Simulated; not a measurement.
# SiH2 (triplet): correlated methods under varied settings at distance Si1–H2 = 5.068 Å

What do other methods and options give for SiH2 (triplet) at this geometry, and how long do they take?

Computed with an electronic-structure code, Gaussian basis. Level: the settings change from run to run.

17 further runs of the same task are left out: 14 that didn't finish, 3 set aside as unsound or not needed.

## 1. The system

The geometry derives from a PBE0/def2-TZVP stationary point (not a proven minimum). One bond is set to the value named and the two fragments are kept rigid.

3 atoms, charge 0, spin multiplicity 3.

Atoms are counted from 1 here; the program's logs count them from 0.

Bond lengths: Si1–H3 1.486 Å.

## 2. HF/STO-3G

Contents of in.yaml:

```yaml
crystal:
  periodic: [false, false, false]
  atoms:
    - {symbol: Si, position_ang: [0.000000, -0.111892, 0.103181]}
    - {symbol: H, position_ang: [0.000000, 2.472034, -4.256629]}
    - {symbol: H, position_ang: [0.000000, 0.645760, 1.381555]}
basis:
  gaussian: {orbitals: STO-3G}
magnetization: {spin_polarized: false, initial_magnetization: 2}
hamiltonian: {xc: hf}
output: {orbitals: {seedname: orbitals}}
```

Run with:

```console
$ dft run in.yaml --threads 1 --pin off --events-out ev --progress --plain --max-ram 2393MiB
```

Standard output:

```text
Functional definition: HF
  name "HF"
  cite "Fock, Z. Phys. 61, 126 (1930) doi:10.1007/BF01340294"
  parent pbe
  exchange = exact_x
  correlation = 0
111 factors; integrals over basis functions are off by at most 1.3e-5 eV
mean field evaluation 1: about -7796.6556 eV, gradient 3.4e0 eV
mean field evaluation 2: about -7796.6579 eV, gradient 3.3e0 eV
mean field evaluation 4: about -7796.7192 eV, gradient 4.8e-1 eV
mean field evaluation 8: about -7796.7239 eV, gradient 2.0e-5 eV
mean field evaluation 16: about -7796.7239 eV, gradient 3.6e-2 eV
mean field evaluation 32: about -7796.7226 eV, gradient 9.3e-1 eV
mean field -7796.72394198 eV, -286.5243200585 hartree, gradient 6.4e-6 eV, S^2 2.000000; 2 other end points of the search recorded, 0 dependent functions left out
reference -7796.72394198 eV, -286.5243200585 hartree; 9, 7 occupied and 2, 4 virtual orbitals, 111 factors
Total energy: -7796.72394198 eV, -286.5243200585 hartree
```

Wall time 0.09 s (1 thread of Arm Neoverse V2, shared host).

## 3. CISD/cc-pVTZ

in.yaml: that of step 2 with these lines changed.

```diff
@@ -7,5 +7,5 @@
 basis:
-  gaussian: {orbitals: STO-3G}
+  gaussian: {orbitals: cc-pVTZ, fitting: {mean_field: def2-universal-jkfit}}
 magnetization: {spin_polarized: false, initial_magnetization: 2}
-hamiltonian: {xc: hf}
-output: {orbitals: {seedname: orbitals}}
+correlation: {active_space: {ras: {orbitals: [2, 2, 53], electrons: 6, max_holes: 2, max_particles: 2}, fixed_orbitals: true}}
+output: {forces: true}
```

The command is unchanged.

Standard output:

```text
Functional definition: HF
  name "HF"
  cite "Fock, Z. Phys. 61, 126 (1930) doi:10.1007/BF01340294"
  parent pbe
  exchange = exact_x
  correlation = 0
164 factors; integrals over basis functions are off by at most 1.7e0 eV
mean field evaluation 1: about -7888.8657 eV, gradient 7.7e0 eV
mean field evaluation 2: about -7889.4484 eV, gradient 2.3e0 eV
mean field evaluation 4: about -7889.4884 eV, gradient 5.0e-1 eV
mean field evaluation 8: about -7889.1781 eV, gradient 4.8e0 eV
mean field evaluation 16: about -7889.4913 eV, gradient 1.5e-3 eV
mean field evaluation 32: about -7889.4911 eV, gradient 1.6e-1 eV
mean field -7889.49205252 eV, -289.9334852402 hartree, gradient 1.5e-6 eV, S^2 2.000000; 6 other end points of the search recorded, 0 dependent functions left out
reference -7889.49205252 eV, -289.9334852402 hartree; 9, 7 occupied and 53, 55 virtual orbitals, 164 factors
state -7892.37815332 eV, -290.0395474886 hartree
the calculation of the forces begins
Total energy: -7892.37815332 eV, -290.0395474886 hartree
Atom 0 at     0.000000    -0.111892     0.103181 Å, force     0.000000    -0.327740    -0.554634 eV/Å
Atom 1 at     0.000000     2.472034    -4.256629 Å, force     0.000000    -0.000516     0.000911 eV/Å
Atom 2 at     0.000000     0.645760     1.381555 Å, force    -0.000000     0.328256     0.553723 eV/Å
Dipole moment:     0.000000     0.025097     0.041778 e Å
```

It took 3 s on 1 thread of Arm Neoverse V2, shared host; peak memory 0.38 GiB.

From the report: 56,464 determinants.

## 4. HF/def2-SVPD

Contents of in.yaml:

```yaml
crystal:
  periodic: [false, false, false]
  atoms:
    - {symbol: Si, position_ang: [0.000000, -0.111892, 0.103181]}
    - {symbol: H, position_ang: [0.000000, 2.472034, -4.256629]}
    - {symbol: H, position_ang: [0.000000, 0.645760, 1.381555]}
basis:
  gaussian: {orbitals: def2-SVPD}
magnetization: {spin_polarized: false, initial_magnetization: 2}
hamiltonian: {xc: hf}
output: {orbitals: {seedname: orbitals}}
```

Launched as before.

Standard output:

```text
Functional definition: HF
  name "HF"
  cite "Fock, Z. Phys. 61, 126 (1930) doi:10.1007/BF01340294"
  parent pbe
  exchange = exact_x
  correlation = 0
410 factors; their error is unknown
mean field evaluation 1: about -7885.8674 eV, gradient 7.3e0 eV
mean field evaluation 2: about -7886.3552 eV, gradient 1.9e0 eV
mean field evaluation 4: about -7886.3878 eV, gradient 4.3e-1 eV
mean field evaluation 8: about -7886.6780 eV, gradient 8.1e-6 eV
mean field evaluation 16: about -7871.0923 eV, gradient 2.3e1 eV
mean field evaluation 32: about -7886.6773 eV, gradient 1.5e-3 eV
mean field evaluation 64: about -7886.6778 eV, gradient 2.2e-2 eV
mean field evaluation 96: about -7886.3878 eV, gradient 4.3e-1 eV
mean field -7886.67801088 eV, -289.8300711175 hartree, gradient 4.2e-6 eV, S^2 2.000000; 4 other end points of the search recorded, 0 dependent functions left out
reference -7886.67801088 eV, -289.8300711175 hartree; 9, 7 occupied and 31, 33 virtual orbitals, 410 factors
Total energy: -7886.67801088 eV, -289.8300711175 hartree
```

Run time: 0.36 s. Hardware: 1 thread of Arm Neoverse V2, shared host.

## 5. MP2 on ROHF/cc-pVDZ

in.yaml: that of step 4 with these lines changed.

```diff
@@ -7,5 +7,6 @@
 basis:
-  gaussian: {orbitals: def2-SVPD}
+  gaussian: {orbitals: cc-pVDZ}
 magnetization: {spin_polarized: false, initial_magnetization: 2}
-hamiltonian: {xc: hf}
-output: {orbitals: {seedname: orbitals}}
+correlation: {method: mp2, electrons: all}
+accuracy: high
+output: {forces: true}
```

Same command.

Standard output:

```text
Functional definition: HF
  name "HF"
  cite "Fock, Z. Phys. 61, 126 (1930) doi:10.1007/BF01340294"
  parent pbe
  exchange = exact_x
  correlation = 0
485 factors; integrals over basis functions are off by at most 3.1e-9 eV
mean field evaluation 1: about -7888.7197 eV, gradient 7.2e0 eV
mean field evaluation 2: about -7888.7210 eV, gradient 7.2e0 eV
mean field evaluation 4: about -7889.2157 eV, gradient 9.1e-1 eV
mean field evaluation 8: about -7889.2284 eV, gradient 4.6e-5 eV
mean field evaluation 16: about -7888.9851 eV, gradient 3.9e0 eV
mean field evaluation 32: about -7889.2279 eV, gradient 4.2e-3 eV
mean field evaluation 64: about -7889.2284 eV, gradient 2.4e-3 eV
mean field -7889.22844825 eV, -289.9237979621 hartree, gradient 3.4e-8 eV, S^2 2.000000; 6 other end points of the search recorded, 0 dependent functions left out
mean field evaluation 96: about -7889.2536 eV, gradient 2.6e0 eV
mean field evaluation 128: about -7889.3411 eV, gradient 8.2e-3 eV
mean field evaluation 160: about -7889.3406 eV, gradient 6.4e-3 eV
mean field evaluation 192: about -7889.3412 eV, gradient 2.7e-3 eV
reference -7889.22844825 eV, -289.9237979621 hartree; 9, 7 occupied and 19, 21 virtual orbitals, 485 factors
second order -1.98014246 eV of doubles, -0.06325600 eV of singles
the calculation of the forces begins
Total energy: -7891.27184670 eV, -289.9988914702 hartree
Atom 0 at     0.000000    -0.111892     0.103181 Å, force    -0.000000    -0.396530    -0.670346 eV/Å
Atom 1 at     0.000000     2.472034    -4.256629 Å, force    -0.000000    -0.000405     0.000717 eV/Å
Atom 2 at     0.000000     0.645760     1.381555 Å, force     0.000000     0.396935     0.669629 eV/Å
Dipole moment:     0.000000     0.032320     0.054191 e Å
```

Run time: 0.87 s. Hardware: 1 thread of Arm Neoverse V2, shared host.

## 6. MRCISD+Q(relaxed)(4,4)/cc-pVDZ

in.yaml: that of step 5 with these lines changed.

```diff
@@ -9,4 +9,2 @@
 magnetization: {spin_polarized: false, initial_magnetization: 2}
-correlation: {method: mp2, electrons: all}
-accuracy: high
-output: {forces: true}
+correlation: {method: fic_mrcisd_q_relaxed, electrons: all, active_space: {window: {electrons: 4, orbitals: 4}}}
```

Same command.

Standard output:

```text
Functional definition: HF
  name "HF"
  cite "Fock, Z. Phys. 61, 126 (1930) doi:10.1007/BF01340294"
  parent pbe
  exchange = exact_x
  correlation = 0
274 factors; integrals over basis functions are off by at most 5.6e-4 eV
mean field evaluation 1: about -7888.7217 eV, gradient 7.2e0 eV
mean field evaluation 2: about -7888.7224 eV, gradient 7.2e0 eV
mean field evaluation 4: about -7889.2154 eV, gradient 9.1e-1 eV
mean field evaluation 8: about -7889.2284 eV, gradient 4.6e-5 eV
mean field evaluation 16: about -7889.2278 eV, gradient 1.8e-4 eV
mean field evaluation 32: about -7889.2284 eV, gradient 2.4e-3 eV
mean field evaluation 64: about -7889.2278 eV, gradient 2.9e-6 eV
mean field -7889.22843361 eV, -289.9237974239 hartree, gradient 1.3e-6 eV, S^2 2.000000; 6 other end points of the search recorded, 0 dependent functions left out
reference -7889.22843361 eV, -289.9237974239 hartree; 9, 7 occupied and 19, 21 virtual orbitals, 274 factors
state -7889.70774228 eV, -289.9414116927 hartree
contracted CI cycle   1: correlation 0.00000000 eV, 0.0000000000 hartree, residual 1.13e1 eV
contracted CI cycle   2: correlation -2.06080499 eV, -0.0757331864 hartree, residual 2.44e0 eV
contracted CI cycle   3: correlation -2.15915881 eV, -0.0793476229 hartree, residual 7.35e-1 eV
contracted CI cycle   4: correlation -2.16926088 eV, -0.0797188668 hartree, residual 2.81e-1 eV
contracted CI cycle   5: correlation -2.17138802 eV, -0.0797970379 hartree, residual 1.36e-1 eV
contracted CI cycle   6: correlation -2.17172557 eV, -0.0798094428 hartree, residual 4.48e-2 eV
contracted CI cycle   7: correlation -2.17176396 eV, -0.0798108535 hartree, residual 1.58e-2 eV
contracted CI cycle   8: correlation -2.17176984 eV, -0.0798110697 hartree, residual 6.33e-3 eV
contracted CI cycle   9: correlation -2.17177068 eV, -0.0798111005 hartree, residual 2.14e-3 eV
contracted CI cycle  10: correlation -2.17177078 eV, -0.0798111040 hartree, residual 7.47e-4 eV
state -7889.70774228 eV, -289.9414116927 hartree; corrected -7892.00265077 eV, -290.0257480243 hartree
state -7889.61119035 eV, -289.9378634748 hartree
contracted CI cycle   1: correlation -0.00000000 eV, -0.0000000000 hartree, residual 1.11e1 eV
contracted CI cycle   2: correlation -2.11138214 eV, -0.0775918624 hartree, residual 2.81e0 eV
contracted CI cycle   3: correlation -2.23658675 eV, -0.0821930470 hartree, residual 9.07e-1 eV
contracted CI cycle   4: correlation -2.25424849 eV, -0.0828421041 hartree, residual 3.94e-1 eV
contracted CI cycle   5: correlation -2.25814701 eV, -0.0829853721 hartree, residual 2.02e-1 eV
contracted CI cycle   6: correlation -2.25906948 eV, -0.0830192721 hartree, residual 8.48e-2 eV
contracted CI cycle   7: correlation -2.25925944 eV, -0.0830262529 hartree, residual 4.09e-2 eV
contracted CI cycle   8: correlation -2.25930083 eV, -0.0830277742 hartree, residual 2.06e-2 eV
contracted CI cycle   9: correlation -2.25930898 eV, -0.0830280735 hartree, residual 7.60e-3 eV
contracted CI cycle  10: correlation -2.25931015 eV, -0.0830281164 hartree, residual 2.74e-3 eV
contracted CI cycle  11: correlation -2.25931028 eV, -0.0830281215 hartree, residual 9.28e-4 eV
state -7889.61119035 eV, -289.9378634748 hartree; corrected -7892.02719991 eV, -290.0266501887 hartree
state -7889.61119035 eV, -289.9378634748 hartree; corrected -7892.02719991 eV, -290.0266501887 hartree
WARN: the results are in doubt because another end's mean lies 0.097 eV lower, and its corrected mean 0.025 eV higher
Total energy: -7892.02719991 eV, -290.0266501887 hartree
In doubt: another end's mean lies 0.097 eV lower, and its corrected mean 0.025 eV higher
```

Wall time 1.2 s (1 thread of Arm Neoverse V2, shared host).

From the report: 18 determinants; active occupations 1.98, 1.00, 1.00, 0.02. Mind the lines of doubt at the end of the log.

## 7. MP2 on ROHF/aug-cc-pVDZ

Contents of in.yaml:

```yaml
crystal:
  periodic: [false, false, false]
  atoms:
    - {symbol: Si, position_ang: [0.000000, -0.111892, 0.103181]}
    - {symbol: H, position_ang: [0.000000, 2.472034, -4.256629]}
    - {symbol: H, position_ang: [0.000000, 0.645760, 1.381555]}
basis:
  gaussian: {orbitals: aug-cc-pVDZ}
magnetization: {spin_polarized: false, initial_magnetization: 2}
correlation: {method: mp2, electrons: outside_noble_gas}
output: {forces: true}
```

Launched as before.

Standard output:

```text
Functional definition: HF
  name "HF"
  cite "Fock, Z. Phys. 61, 126 (1930) doi:10.1007/BF01340294"
  parent pbe
  exchange = exact_x
  correlation = 0
446 factors; integrals over basis functions are off by at most 9.9e-4 eV
mean field evaluation 1: about -7888.4961 eV, gradient 7.5e0 eV
mean field evaluation 2: about -7888.4961 eV, gradient 7.5e0 eV
mean field evaluation 4: about -7889.2234 eV, gradient 1.3e0 eV
mean field evaluation 8: about -7889.2538 eV, gradient 9.1e-5 eV
mean field evaluation 16: about -7889.2527 eV, gradient 1.6e-5 eV
mean field evaluation 32: about -7889.2538 eV, gradient 1.3e-2 eV
mean field -7889.25378638 eV, -289.9247291214 hartree, gradient 8.2e-7 eV, S^2 2.000000; 6 other end points of the search recorded, 0 dependent functions left out
mean field evaluation 64: about -7889.2760 eV, gradient 2.3e0 eV
mean field evaluation 96: about -7889.3743 eV, gradient 9.9e-4 eV
mean field evaluation 128: about -7889.3733 eV, gradient 4.4e-2 eV
mean field evaluation 160: about -7885.6149 eV, gradient 1.0e1 eV
5 core orbitals not correlated: weight in the atoms' cores, before any rotation towards them, 1.000 or more for the frozen orbitals, at most 0.000 for the correlated occupied ones
reference -7889.25378638 eV, -289.9247291214 hartree; 4, 2 occupied and 36, 38 virtual orbitals, 446 factors
second order -1.90839068 eV of doubles, -0.06533229 eV of singles
the calculation of the forces begins
Total energy: -7891.22750936 eV, -289.9972621029 hartree
Atom 0 at     0.000000    -0.111892     0.103181 Å, force     0.000000    -0.411591    -0.697204 eV/Å
Atom 1 at     0.000000     2.472034    -4.256629 Å, force    -0.000000    -0.000899     0.001642 eV/Å
Atom 2 at     0.000000     0.645760     1.381555 Å, force    -0.000000     0.412491     0.695562 eV/Å
Dipole moment:     0.000000     0.025015     0.040792 e Å
```

Wall time 1.3 s (1 thread of Arm Neoverse V2, shared host).

## 8. CASSCF(4,5)/cc-pVDZ

in.yaml: that of step 7 with these lines changed.

```diff
@@ -7,5 +7,6 @@
 basis:
-  gaussian: {orbitals: aug-cc-pVDZ}
+  gaussian: {orbitals: cc-pVDZ}
 magnetization: {spin_polarized: false, initial_magnetization: 2}
-correlation: {method: mp2, electrons: outside_noble_gas}
+correlation: {active_space: {window: {electrons: 4, orbitals: 5}}}
+accuracy: high
 output: {forces: true}
```

Launched as before.

Standard output:

```text
Functional definition: HF
  name "HF"
  cite "Fock, Z. Phys. 61, 126 (1930) doi:10.1007/BF01340294"
  parent pbe
  exchange = exact_x
  correlation = 0
485 factors; integrals over basis functions are off by at most 3.1e-9 eV
mean field evaluation 1: about -7888.7197 eV, gradient 7.2e0 eV
mean field evaluation 2: about -7888.7210 eV, gradient 7.2e0 eV
mean field evaluation 4: about -7889.2157 eV, gradient 9.1e-1 eV
mean field evaluation 8: about -7889.2284 eV, gradient 4.6e-5 eV
mean field evaluation 16: about -7888.9851 eV, gradient 3.9e0 eV
mean field evaluation 32: about -7889.2279 eV, gradient 4.2e-3 eV
mean field evaluation 64: about -7889.2284 eV, gradient 2.4e-3 eV
mean field -7889.22844825 eV, -289.9237979621 hartree, gradient 3.4e-8 eV, S^2 2.000000; 6 other end points of the search recorded, 0 dependent functions left out
reference -7889.22844825 eV, -289.9237979621 hartree; 9, 7 occupied and 19, 21 virtual orbitals, 485 factors
state -7889.99354270 eV, -289.9519146644 hartree
the calculation of the forces begins
Total energy: -7889.99354270 eV, -289.9519146644 hartree
Atom 0 at     0.000000    -0.111892     0.103181 Å, force     0.000000    -0.358909    -0.605670 eV/Å
Atom 1 at     0.000000     2.472034    -4.256629 Å, force    -0.000000    -0.000072     0.000185 eV/Å
Atom 2 at     0.000000     0.645760     1.381555 Å, force    -0.000000     0.358981     0.605485 eV/Å
Dipole moment:     0.000000     0.020870     0.034723 e Å
```

It took 1 s on 1 thread of Arm Neoverse V2, shared host.

From the report: 100 determinants; active occupations 1.92, 1.00, 1.00, 0.06, 0.02.

## 9. MP2 on UHF/aug-cc-pVDZ

Contents of in.yaml:

```yaml
crystal:
  periodic: [false, false, false]
  atoms:
    - {symbol: Si, position_ang: [0.000000, -0.111892, 0.103181]}
    - {symbol: H, position_ang: [0.000000, 2.472034, -4.256629]}
    - {symbol: H, position_ang: [0.000000, 0.645760, 1.381555]}
basis:
  gaussian: {orbitals: aug-cc-pVDZ}
magnetization: {spin_polarized: true, initial_magnetization: 2}
correlation: {method: mp2, electrons: all}
accuracy: high
scf: {lower_state_search: light}
```

Same command.

Standard output:

```text
Functional definition: HF
  name "HF"
  cite "Fock, Z. Phys. 61, 126 (1930) doi:10.1007/BF01340294"
  parent pbe
  exchange = exact_x
  correlation = 0
791 factors; integrals over basis functions are off by at most 3.5e-9 eV
mean field evaluation 1: about -7888.7144 eV, gradient 6.2e0 eV
mean field evaluation 2: about -7888.7156 eV, gradient 6.2e0 eV
mean field evaluation 4: about -7889.3696 eV, gradient 4.7e-1 eV
mean field evaluation 8: about -7889.3742 eV, gradient 1.9e-2 eV
mean field evaluation 16: about -7889.3742 eV, gradient 6.3e-4 eV
mean field evaluation 32: about -7889.3732 eV, gradient 2.2e-2 eV
mean field evaluation 64: about -7889.3575 eV, gradient 7.4e-1 eV
mean field evaluation 96: about -7889.3562 eV, gradient 3.5e-1 eV
mean field evaluation 128: about -7889.3736 eV, gradient 5.5e-3 eV
mean field -7889.37435121 eV, -289.9291597968 hartree, gradient 5.4e-8 eV, S^2 2.032376; 10 other end points of the search recorded, 0 dependent functions left out
reference -7889.37435121 eV, -289.9291597968 hartree; 9, 7 occupied and 36, 38 virtual orbitals, 791 factors
second order -2.01764689 eV of doubles, -0.00000000 eV of singles
Total energy: -7891.39199810 eV, -290.0033069525 hartree
```

Run time: 1.4 s. Hardware: 1 thread of Arm Neoverse V2, shared host.

From the report: ⟨S²⟩ of the determinant 2.032 (pure triplet: 2.00).

## 10. CASCI(2,8)/cc-pVDZ

Contents of in.yaml:

```yaml
crystal:
  periodic: [false, false, false]
  atoms:
    - {symbol: Si, position_ang: [0.000000, -0.111892, 0.103181]}
    - {symbol: H, position_ang: [0.000000, 2.472034, -4.256629]}
    - {symbol: H, position_ang: [0.000000, 0.645760, 1.381555]}
basis:
  gaussian: {orbitals: cc-pVDZ}
magnetization: {spin_polarized: false, initial_magnetization: 2}
correlation: {active_space: {window: {electrons: 2, orbitals: 8}, fixed_orbitals: true}}
scf: {lower_state_search: off}
output: {forces: true}
```

Launched as before.

Standard output:

```text
Functional definition: HF
  name "HF"
  cite "Fock, Z. Phys. 61, 126 (1930) doi:10.1007/BF01340294"
  parent pbe
  exchange = exact_x
  correlation = 0
these checks for a lower state are left out or cut short: starts, cluster_reference, orbital_swaps, neighbouring_geometries, increment
274 factors; integrals over basis functions are off by at most 5.6e-4 eV
mean field evaluation 1: about -7888.7217 eV, gradient 7.2e0 eV
mean field evaluation 2: about -7888.7224 eV, gradient 7.2e0 eV
mean field evaluation 4: about -7889.2154 eV, gradient 9.1e-1 eV
mean field evaluation 8: about -7889.2284 eV, gradient 4.6e-5 eV
mean field -7889.22843361 eV, -289.9237974239 hartree, gradient 1.3e-6 eV, S^2 2.000000; 0 other end points of the search recorded, 0 dependent functions left out
reference -7889.22843361 eV, -289.9237974239 hartree; 9, 7 occupied and 19, 21 virtual orbitals, 274 factors
state -7889.22843766 eV, -289.9237975730 hartree
the calculation of the forces begins
Total energy: -7889.22843766 eV, -289.9237975730 hartree
Atom 0 at     0.000000    -0.111892     0.103181 Å, force     0.000000    -0.375915    -0.634516 eV/Å
Atom 1 at     0.000000     2.472034    -4.256629 Å, force    -0.000000    -0.000113     0.000250 eV/Å
Atom 2 at     0.000000     0.645760     1.381555 Å, force    -0.000000     0.376029     0.634266 eV/Å
Dipole moment:     0.000000     0.040977     0.068752 e Å
Checks for a lower state left out: starts, cluster_reference, orbital_swaps, neighbouring_geometries, increment
```

Wall time 0.15 s (1 thread of Arm Neoverse V2, shared host).

From the report: 24 determinants; active occupations 1.00, 1.00, 0.00, 0.00, 0.00, 0.00, 0.00, 0.00. 

## 11. All runs side by side

Where basis and cores are those of an earlier FCI/cc-pVDZ run (-7891.8238 eV), and the state is the same kind, the miss against it is given. † marks a result that the program doubts.

| level | correlated | functions | energy (eV) | from FCI (meV) | time |
| --- | --- | --- | --- | --- | --- |
| HF/STO-3G |  | 11 | -7796.7239 |  | 0.09 s |
| CISD/cc-pVTZ | valence | 62 | -7892.3782 |  | 3 s |
| HF/def2-SVPD |  | 40 | -7886.6780 |  | 0.36 s |
| MP2 on ROHF/cc-pVDZ | all | 28 | -7891.2718 |  | 0.87 s |
| MRCISD+Q(relaxed)(4,4)/cc-pVDZ † | all | 28 | -7892.0272 |  | 1.2 s |
| MP2 on ROHF/aug-cc-pVDZ | outside noble gas | 45 | -7891.2275 |  | 1.3 s |
| CASSCF(4,5)/cc-pVDZ |  | 28 | -7889.9935 | 1830.3 | 1 s |
| MP2 on UHF/aug-cc-pVDZ | all | 45 | -7891.3920 |  | 1.4 s |
| CASCI(2,8)/cc-pVDZ |  | 28 | -7889.2284 | 2595.4 | 0.15 s |

## 12. Outcome

| quantity | value |
| --- | --- |
| runs | 9 |
| quickest | HF/STO-3G, 0.09 s |
| slowest | CISD/cc-pVTZ, 3 s |

What this shows: Total energies in different bases, with other cores or another treatment of relativity can't be set against each other. CISD/cc-pVTZ took 33 times as long as HF/STO-3G; the jobs differ in more than the method. Hartree-Fock, CASSCF and CASCI lack dynamic correlation by design.
